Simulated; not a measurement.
# Data sheet: WSe$_{2}$ (DFT)

WSe2:
```cif
data_Se4W2
_chemical_formula_sum 'W2 Se4'
_space_group_name_H-M_alt 'P63/mmc'
_space_group_IT_number 194
_space_group_name_Hall '-P 6c 2c'
_cell_length_a 3.32070
_cell_length_b 3.32070
_cell_length_c 15.26895
_cell_angle_alpha 90.000
_cell_angle_beta 90.000
_cell_angle_gamma 120.000
loop_
_atom_site_label
_atom_site_type_symbol
_atom_site_symmetry_multiplicity
_atom_site_Wyckoff_symbol
_atom_site_fract_x
_atom_site_fract_y
_atom_site_fract_z
_atom_site_occupancy
W1 W 2 c 0.33333 0.66667 0.25000 1
Se1 Se 4 f 0.66667 0.33333 0.14009 1
```

Space group P6_3/mmc (No. 194); conventional cell a = b = 3.321 Å, c = 15.269 Å, α = β = 90.00°, γ = 120.00°.

Method: PBE (plane waves, PAW). Structure relaxed to zero pressure with the same functional. Other levels are named where they apply.

### Cell and energy

* **Volume per atom**: 24.30 Å³
* **Density**: 7.78 g/cm³
* **Formation energy from the elements (no fitted shifts)**: -0.56 eV/atom

### Electronic structure

* **Band gap**: 1.47 eV (indirect)
* **Valence-band maximum**: at K
* **Conduction-band minimum**: on the K–Γ line, 48 % of the way from K (6 equivalent valleys)
* **Smallest direct gap on the standard path**: 1.53 eV
* **Electron effective mass**: 0.56, 0.70, 0.78 mₑ (principal values)
* **Hole effective mass**: 0.44, 0.44, 5.8 mₑ (principal values)

Measured values beside these (the calculation is for a static lattice, so differences also hold thermal and zero-point effects unless the basis says static lattice):

| quantity | measured | PBE | basis and source |
|---|---|---|---|
| gap (eV) | 1.20 | 1.47 (no spin–orbit coupling) | bulk 2H; room temperature; as given in Carlos M. O. Bastos, Rafael Besse, Juarez L. F. Da Silva et al., Physical Review Materials (2019), arXiv:1903.08112 |
| a (Å) | 3.282 | 3.321 | room temperature; 300 K; as given in arXiv:1605.07067 |
| c (Å) | 12.960 | 15.269 (so far off that another phase or state, or a fault of the measured value, is possible) | room temperature; 300 K; as given in arXiv:1605.07067 |

The PBE relaxation kept the symmetry of its start. The run is not spin-polarised. The volume lies over 15 % above that of the usual cell of this phase: another minimum, or an error of the functional. A crystal of weakly bound layers computed without a dispersion correction: the cell and the soft elastic constants depend strongly on that. The references are the lowest solids computed at this level, not always the standard phases. Scalar-relativistic: spin–orbit coupling is off unless named, which matters more the heavier the elements.

Potentials: the later of the program's two PAW sets.
